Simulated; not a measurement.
**SiH₄O (singlet): PBE, r2SCAN, PBE0, B3LYP, r2SCANh over a scan of the distance O1–H3 along a hydrogen transfer, cc-pVTZ**

Aim: run SiH₄O (singlet) with these functionals over a scan of the distance O1–H3 along a hydrogen transfer, and hold them against the top wave-function level at the same points.

Computed with an electronic-structure code, Gaussian basis. Level: cc-pVTZ, all electrons in the functionals.

The runs, in order: PBE, r2SCAN, PBE0, B3LYP, r2SCANh, at 0.960 Å; 1.009 Å; 1.109 Å; 1.208 Å; 1.308 Å.

### Step 1. The geometry

The geometry derives from fragments relaxed apart (PBE0/def2-TZVP) and kept rigid, so it is no stationary point. A hydrogen atom is moved between rigid fragments.

6 atoms, charge 0, spin multiplicity 1.

Atoms are counted from 1 here; the program's logs count them from 0.

Bond lengths: O1–H2 0.960 Å, O1–H3 0.960 Å, Si4–H5 1.526 Å, Si4–H6 1.526 Å. Angles: H2–O1–H3 105.1°, H5–Si4–H6 91.2°.

No dispersion term is added. B3LYP takes the VWN-RPA correlation.

The geometry shown and the zero of energy belong to the point 0.960 Å. The yardstick, UCCSD(T), and other wave-function levels (R restricted, U unrestricted, valence and pair active spaces) come from earlier runs.

### Step 2. PBE, 0.960 Å

The input, in.yaml:

```yaml
crystal:
  periodic: [false, false, false]
  atoms:
    - {symbol: O, position_ang: [-1.759651, 0.017219, 0.000000]}
    - {symbol: H, position_ang: [-2.008961, 0.943795, 0.000000]}
    - {symbol: H, position_ang: [-0.800122, 0.017219, 0.000000]}
    - {symbol: Si, position_ang: [0.988349, 0.017219, 0.000000]}
    - {symbol: H, position_ang: [1.600529, -0.857065, 1.090012]}
    - {symbol: H, position_ang: [1.600529, -0.857065, -1.090012]}
basis:
  gaussian: {orbitals: cc-pVTZ}
magnetization: {spin_polarized: true, initial_magnetization: 0}
hamiltonian: {xc: {name: PBE}}
output: {orbitals: {seedname: orbitals}}
```

On the command line:

```bash
$ dft run in.yaml --threads 2 --pin off --events-out ev --progress --plain --max-ram 24576MiB --backend cuda --devices 0, --max-vram 18GiB
```

The log of the run, shortened:

```text
Functional definition: PBE
  name "PBE"
  cite "Perdew, Burke & Ernzerhof, Phys. Rev. Lett. 77, 3865 (1996) doi:10.1103/PhysRevLett.77.3865"
  parent pbe
[...]
682 factors; their error is unknown
[...]
mean field -9981.70535700 eV, -366.8209060267 hartree, gradient 8.2e-6 eV, S^2 0.000000; 1 other end points of the search recorded, 0 dependent functions left out
reference -9981.70538732 eV, -366.8209071409 hartree; 13, 13 occupied and 107, 107 virtual orbitals, 682 factors
Total energy: -9981.70538732 eV, -366.8209071409 hartree
```

It took 8 s on 1 × H100 (card shared with other runs) with 2 threads of AMD EPYC 7R13, shared host; peak host memory 0.77 GiB.

From the report: ⟨S²⟩ of the determinant 0.000 (pure singlet: 0.00).

### Step 3. PBE, 1.009 Å

The input, in.yaml:

```yaml
crystal:
  periodic: [false, false, false]
  atoms:
    - {symbol: O, position_ang: [-1.760687, 0.017219, 0.000000]}
    - {symbol: H, position_ang: [-2.009997, 0.943795, 0.000000]}
    - {symbol: H, position_ang: [-0.751687, 0.017219, 0.000000]}
    - {symbol: Si, position_ang: [0.987313, 0.017219, 0.000000]}
    - {symbol: H, position_ang: [1.599493, -0.857065, 1.090012]}
    - {symbol: H, position_ang: [1.599493, -0.857065, -1.090012]}
basis:
  gaussian: {orbitals: cc-pVTZ}
magnetization: {spin_polarized: true, initial_magnetization: 0}
hamiltonian: {xc: {name: PBE}}
output: {orbitals: {seedname: orbitals}}
```

The command is unchanged.

The log of the run, shortened:

```text
Functional definition: PBE
  name "PBE"
  cite "Perdew, Burke & Ernzerhof, Phys. Rev. Lett. 77, 3865 (1996) doi:10.1103/PhysRevLett.77.3865"
  parent pbe
[...]
682 factors; their error is unknown
[...]
mean field -9981.68698222 eV, -366.8202307661 hartree, gradient 7.1e-6 eV, S^2 0.000000; 1 other end points of the search recorded, 0 dependent functions left out
reference -9981.68701255 eV, -366.8202318806 hartree; 13, 13 occupied and 107, 107 virtual orbitals, 682 factors
Total energy: -9981.68701255 eV, -366.8202318806 hartree
```

Run time: 4.6 s. Hardware: 1 × H100 (card shared with other runs) with 2 threads of AMD EPYC 7R13, shared host; peak host memory 0.77 GiB.

From the report: ⟨S²⟩ of the determinant 0.000 (pure singlet: 0.00).

From 0.960 Å: +0.018 eV.

### Step 4. PBE, 1.109 Å

The input, in.yaml:

```yaml
crystal:
  periodic: [false, false, false]
  atoms:
    - {symbol: O, position_ang: [-1.762782, 0.017219, 0.000000]}
    - {symbol: H, position_ang: [-2.012092, 0.943795, 0.000000]}
    - {symbol: H, position_ang: [-0.653782, 0.017219, 0.000000]}
    - {symbol: Si, position_ang: [0.985218, 0.017219, 0.000000]}
    - {symbol: H, position_ang: [1.597398, -0.857065, 1.090012]}
    - {symbol: H, position_ang: [1.597398, -0.857065, -1.090012]}
basis:
  gaussian: {orbitals: cc-pVTZ}
magnetization: {spin_polarized: true, initial_magnetization: 0}
hamiltonian: {xc: {name: PBE}}
output: {orbitals: {seedname: orbitals}}
```

Launched as before.

The log of the run, shortened:

```text
Functional definition: PBE
  name "PBE"
  cite "Perdew, Burke & Ernzerhof, Phys. Rev. Lett. 77, 3865 (1996) doi:10.1103/PhysRevLett.77.3865"
  parent pbe
[...]
682 factors; their error is unknown
[...]
mean field -9981.43360292 eV, -366.8109192486 hartree, gradient 8.7e-6 eV, S^2 0.000000; 1 other end points of the search recorded, 0 dependent functions left out
reference -9981.43363331 eV, -366.8109203654 hartree; 13, 13 occupied and 107, 107 virtual orbitals, 682 factors
Total energy: -9981.43363331 eV, -366.8109203654 hartree
```

Wall time 4.2 s (1 × H100 (card shared with other runs) with 2 threads of AMD EPYC 7R13, shared host); peak host memory 0.77 GiB.

From the report: ⟨S²⟩ of the determinant 0.000 (pure singlet: 0.00).

From 0.960 Å: +0.272 eV.

### Step 5. PBE, 1.208 Å

The input, in.yaml:

```yaml
crystal:
  periodic: [false, false, false]
  atoms:
    - {symbol: O, position_ang: [-1.764856, 0.017219, 0.000000]}
    - {symbol: H, position_ang: [-2.014166, 0.943795, 0.000000]}
    - {symbol: H, position_ang: [-0.556856, 0.017219, 0.000000]}
    - {symbol: Si, position_ang: [0.983144, 0.017219, 0.000000]}
    - {symbol: H, position_ang: [1.595324, -0.857065, 1.090012]}
    - {symbol: H, position_ang: [1.595324, -0.857065, -1.090012]}
basis:
  gaussian: {orbitals: cc-pVTZ}
magnetization: {spin_polarized: true, initial_magnetization: 0}
hamiltonian: {xc: {name: PBE}}
output: {orbitals: {seedname: orbitals}}
```

The command is unchanged.

The log of the run, shortened:

```text
Functional definition: PBE
  name "PBE"
  cite "Perdew, Burke & Ernzerhof, Phys. Rev. Lett. 77, 3865 (1996) doi:10.1103/PhysRevLett.77.3865"
  parent pbe
[...]
682 factors; their error is unknown
[...]
mean field -9981.03216596 eV, -366.7961667124 hartree, gradient 4.4e-6 eV, S^2 0.027179; 7 other end points of the search recorded, 0 dependent functions left out
reference -9981.03219659 eV, -366.7961678380 hartree; 13, 13 occupied and 107, 107 virtual orbitals, 682 factors
Total energy: -9981.03219659 eV, -366.7961678380 hartree
```

It took 20 s on 1 × H100 (card shared with other runs) with 2 threads of AMD EPYC 7R13, shared host; peak host memory 0.77 GiB.

From the report: ⟨S²⟩ of the determinant 0.027 (pure singlet: 0.00).

From 0.960 Å: +0.673 eV.

### Step 6. PBE, 1.308 Å

The input, in.yaml:

```yaml
crystal:
  periodic: [false, false, false]
  atoms:
    - {symbol: O, position_ang: [-1.766951, 0.017219, 0.000000]}
    - {symbol: H, position_ang: [-2.016260, 0.943795, 0.000000]}
    - {symbol: H, position_ang: [-0.458951, 0.017219, 0.000000]}
    - {symbol: Si, position_ang: [0.981049, 0.017219, 0.000000]}
    - {symbol: H, position_ang: [1.593230, -0.857065, 1.090012]}
    - {symbol: H, position_ang: [1.593230, -0.857065, -1.090012]}
basis:
  gaussian: {orbitals: cc-pVTZ}
magnetization: {spin_polarized: true, initial_magnetization: 0}
hamiltonian: {xc: {name: PBE}}
output: {orbitals: {seedname: orbitals}}
```

Launched as before.

The log of the run, shortened:

```text
Functional definition: PBE
  name "PBE"
  cite "Perdew, Burke & Ernzerhof, Phys. Rev. Lett. 77, 3865 (1996) doi:10.1103/PhysRevLett.77.3865"
  parent pbe
[...]
682 factors; their error is unknown
[...]
mean field -9980.55565487 eV, -366.7786552528 hartree, gradient 1.7e-5 eV, S^2 0.280667; 8 other end points of the search recorded, 0 dependent functions left out
reference -9980.55568639 eV, -366.7786564111 hartree; 13, 13 occupied and 107, 107 virtual orbitals, 682 factors
Total energy: -9980.55568639 eV, -366.7786564111 hartree
```

Run time: 6.5 s. Hardware: 1 × H100 (card shared with other runs) with 2 threads of AMD EPYC 7R13, shared host; peak host memory 0.77 GiB.

From the report: ⟨S²⟩ of the determinant 0.281 (pure singlet: 0.00).

From 0.960 Å: +1.150 eV.

### Step 7. r2SCAN, 0.960 Å

The input, in.yaml:

```yaml
crystal:
  periodic: [false, false, false]
  atoms:
    - {symbol: O, position_ang: [-1.759651, 0.017219, 0.000000]}
    - {symbol: H, position_ang: [-2.008961, 0.943795, 0.000000]}
    - {symbol: H, position_ang: [-0.800122, 0.017219, 0.000000]}
    - {symbol: Si, position_ang: [0.988349, 0.017219, 0.000000]}
    - {symbol: H, position_ang: [1.600529, -0.857065, 1.090012]}
    - {symbol: H, position_ang: [1.600529, -0.857065, -1.090012]}
basis:
  gaussian: {orbitals: cc-pVTZ}
magnetization: {spin_polarized: true, initial_magnetization: 0}
hamiltonian: {xc: {name: r2SCAN}}
output: {forces: true}
```

Launched as before.

The log of the run:

```text
Functional definition: r2SCAN
  name "r2SCAN"
  cite "Furness, Kaplan, Ning, Perdew & Sun, J. Phys. Chem. Lett. 11, 8208 (2020) doi:10.1021/acs.jpclett.0c02405"
  cite "Furness, Kaplan, Ning, Perdew & Sun, J. Phys. Chem. Lett. 11, 9248 (2020) doi:10.1021/acs.jpclett.0c03077"
  parent r2scan
  parameter k0 = 0.174
  parameter k1 = 0.065
  parameter a1 = 4.9479
  exchange = r2scan_x(k0 = k0, k1 = k1, a1 = a1)
  correlation = r2scan_c
682 factors; their error is unknown
mean field evaluation 1: about -9980.1049 eV, gradient 4.1e1 eV
mean field evaluation 2: about -9915.4698 eV, gradient 1.0e2 eV
mean field evaluation 4: about -9986.1178 eV, gradient 3.8e0 eV
mean field evaluation 8: about -9986.1741 eV, gradient 1.9e-1 eV
mean field evaluation 16: about -9986.1742 eV, gradient 1.1e-5 eV
mean field evaluation 32: about -9986.0503 eV, gradient 1.6e0 eV
mean field -9986.17978359 eV, -366.9853381711 hartree, gradient 1.8e-5 eV, S^2 0.127864; 3 other end points of the search recorded, 0 dependent functions left out
the calculation of the forces begins
reference -9986.17979497 eV, -366.9853385895 hartree; 13, 13 occupied and 107, 107 virtual orbitals, 682 factors
Total energy: -9986.17979497 eV, -366.9853385895 hartree
Atom 0 at    -1.759651     0.017219     0.000000 Å, force    -2.356142    -0.852432     0.000000 eV/Å
Atom 1 at    -2.008961     0.943795     0.000000 Å, force     0.262018     0.244983     0.000000 eV/Å
Atom 2 at    -0.800122     0.017219     0.000000 Å, force     0.313658     0.686336    -0.000000 eV/Å
Atom 3 at     0.988349     0.017219     0.000000 Å, force     2.044357    -0.230470    -0.000000 eV/Å
Atom 4 at     1.600529    -0.857065     1.090012 Å, force    -0.131945     0.075792     0.036856 eV/Å
Atom 5 at     1.600529    -0.857065    -1.090012 Å, force    -0.131945     0.075792    -0.036856 eV/Å
Dipole moment:     0.199391     0.296025    -0.000000 e Å
```

Wall time 5.5 s (1 × H100 (card shared with other runs) with 2 threads of AMD EPYC 7R13, shared host); peak host memory 0.79 GiB.

From the report: ⟨S²⟩ of the determinant 0.128 (pure singlet: 0.00).

### Step 8. r2SCAN, 1.009 Å

The input, in.yaml:

```yaml
crystal:
  periodic: [false, false, false]
  atoms:
    - {symbol: O, position_ang: [-1.760687, 0.017219, 0.000000]}
    - {symbol: H, position_ang: [-2.009997, 0.943795, 0.000000]}
    - {symbol: H, position_ang: [-0.751687, 0.017219, 0.000000]}
    - {symbol: Si, position_ang: [0.987313, 0.017219, 0.000000]}
    - {symbol: H, position_ang: [1.599493, -0.857065, 1.090012]}
    - {symbol: H, position_ang: [1.599493, -0.857065, -1.090012]}
basis:
  gaussian: {orbitals: cc-pVTZ}
magnetization: {spin_polarized: true, initial_magnetization: 0}
hamiltonian: {xc: {name: r2SCAN}}
output: {forces: true}
```

Same command.

The log of the run:

```text
Functional definition: r2SCAN
  name "r2SCAN"
  cite "Furness, Kaplan, Ning, Perdew & Sun, J. Phys. Chem. Lett. 11, 8208 (2020) doi:10.1021/acs.jpclett.0c02405"
  cite "Furness, Kaplan, Ning, Perdew & Sun, J. Phys. Chem. Lett. 11, 9248 (2020) doi:10.1021/acs.jpclett.0c03077"
  parent r2scan
  parameter k0 = 0.174
  parameter k1 = 0.065
  parameter a1 = 4.9479
  exchange = r2scan_x(k0 = k0, k1 = k1, a1 = a1)
  correlation = r2scan_c
682 factors; their error is unknown
mean field evaluation 1: about -9979.7753 eV, gradient 4.2e1 eV
mean field evaluation 2: about -9911.5227 eV, gradient 1.0e2 eV
mean field evaluation 4: about -9986.0552 eV, gradient 4.0e0 eV
mean field evaluation 8: about -9986.1383 eV, gradient 2.0e-1 eV
mean field evaluation 16: about -9986.1384 eV, gradient 1.6e-5 eV
mean field -9986.14520724 eV, -366.9840675136 hartree, gradient 2.0e-5 eV, S^2 0.142511; 3 other end points of the search recorded, 0 dependent functions left out
the calculation of the forces begins
reference -9986.14521863 eV, -366.9840679324 hartree; 13, 13 occupied and 107, 107 virtual orbitals, 682 factors
Total energy: -9986.14521863 eV, -366.9840679324 hartree
Atom 0 at    -1.760687     0.017219     0.000000 Å, force    -0.629241    -0.998237    -0.000000 eV/Å
Atom 1 at    -2.009997     0.943795     0.000000 Å, force     0.328388     0.306047     0.000000 eV/Å
Atom 2 at    -0.751687     0.017219     0.000000 Å, force    -1.581804     0.803934    -0.000000 eV/Å
Atom 3 at     0.987313     0.017219     0.000000 Å, force     2.170771    -0.321445     0.000000 eV/Å
Atom 4 at     1.599493    -0.857065     1.090012 Å, force    -0.144057     0.104851     0.040657 eV/Å
Atom 5 at     1.599493    -0.857065    -1.090012 Å, force    -0.144057     0.104851    -0.040657 eV/Å
Dipole moment:     0.215454     0.300623    -0.000000 e Å
```

It took 7 s on 1 × H100 (card shared with other runs) with 2 threads of AMD EPYC 7R13, shared host; peak host memory 0.8 GiB.

From the report: ⟨S²⟩ of the determinant 0.143 (pure singlet: 0.00).

From 0.960 Å: +0.035 eV.

### Step 9. r2SCAN, 1.109 Å

The input, in.yaml:

```yaml
crystal:
  periodic: [false, false, false]
  atoms:
    - {symbol: O, position_ang: [-1.762782, 0.017219, 0.000000]}
    - {symbol: H, position_ang: [-2.012092, 0.943795, 0.000000]}
    - {symbol: H, position_ang: [-0.653782, 0.017219, 0.000000]}
    - {symbol: Si, position_ang: [0.985218, 0.017219, 0.000000]}
    - {symbol: H, position_ang: [1.597398, -0.857065, 1.090012]}
    - {symbol: H, position_ang: [1.597398, -0.857065, -1.090012]}
basis:
  gaussian: {orbitals: cc-pVTZ}
magnetization: {spin_polarized: true, initial_magnetization: 0}
hamiltonian: {xc: {name: r2SCAN}}
output: {forces: true}
```

Launched as before.

The log of the run:

```text
Functional definition: r2SCAN
  name "r2SCAN"
  cite "Furness, Kaplan, Ning, Perdew & Sun, J. Phys. Chem. Lett. 11, 8208 (2020) doi:10.1021/acs.jpclett.0c02405"
  cite "Furness, Kaplan, Ning, Perdew & Sun, J. Phys. Chem. Lett. 11, 9248 (2020) doi:10.1021/acs.jpclett.0c03077"
  parent r2scan
  parameter k0 = 0.174
  parameter k1 = 0.065
  parameter a1 = 4.9479
  exchange = r2scan_x(k0 = k0, k1 = k1, a1 = a1)
  correlation = r2scan_c
682 factors; their error is unknown
mean field evaluation 1: about -9978.4994 eV, gradient 4.3e1 eV
mean field evaluation 2: about -9830.4396 eV, gradient 1.3e2 eV
mean field evaluation 4: about -9984.4976 eV, gradient 1.4e1 eV
mean field evaluation 8: about -9985.8830 eV, gradient 1.8e-1 eV
mean field evaluation 16: about -9985.8534 eV, gradient 3.4e-4 eV
mean field evaluation 32: about -9985.8715 eV, gradient 2.4e-5 eV
mean field -9985.87152994 eV, -366.9740100585 hartree, gradient 2.4e-5 eV, S^2 0.230032; 3 other end points of the search recorded, 0 dependent functions left out
the calculation of the forces begins
reference -9985.87154138 eV, -366.9740104788 hartree; 13, 13 occupied and 107, 107 virtual orbitals, 682 factors
Total energy: -9985.87154138 eV, -366.9740104788 hartree
Atom 0 at    -1.762782     0.017219     0.000000 Å, force     0.986259    -1.210542    -0.000000 eV/Å
Atom 1 at    -2.012092     0.943795     0.000000 Å, force     0.419446     0.420805    -0.000000 eV/Å
Atom 2 at    -0.653782     0.017219     0.000000 Å, force    -3.560018     0.981586     0.000000 eV/Å
Atom 3 at     0.985218     0.017219     0.000000 Å, force     2.514074    -0.594856    -0.000000 eV/Å
Atom 4 at     1.597398    -0.857065     1.090012 Å, force    -0.179880     0.201503     0.059091 eV/Å
Atom 5 at     1.597398    -0.857065    -1.090012 Å, force    -0.179880     0.201503    -0.059091 eV/Å
Dipole moment:     0.249326     0.315478     0.000000 e Å
```

Run time: 8 s. Hardware: 1 × H100 (card shared with other runs) with 2 threads of AMD EPYC 7R13, shared host; peak host memory 0.79 GiB.

From the report: ⟨S²⟩ of the determinant 0.230 (pure singlet: 0.00).

From 0.960 Å: +0.308 eV.

(Continued in part 2 of 3.)
